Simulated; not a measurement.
System: rock-salt YN. Method: r²SCAN+rVV10 (PAW).

Settings: plane-wave cutoff 500 eV, 14×14×14 k mesh, Fermi–Dirac smearing 0.05 eV, scalar-relativistic PAW data made under PBE.

Computed at the level's own relaxed cell.

Estimate the equilibrium volume per atom, lattice constant a and band gap that the calculation returns.


* **equilibrium volume per atom**: 14.57 Å³/atom
* **lattice constant a**: 4.885 Å
* **band gap**: 0.54 eV (on the SCF k mesh)

Measured, for comparison: equilibrium volume per atom 14.5 Å³/atom, lattice constant a 4.877 Å (temperature not stated, no zero-point or thermal correction; as tabulated in Soto et al. (2007), arXiv:cond-mat/0703568). Computed (rounded) less measured: equilibrium volume per atom +0.5 %, lattice constant a +0.2 %.

Spin–orbit coupling is not included.

The result took around 40 core-seconds (rough).
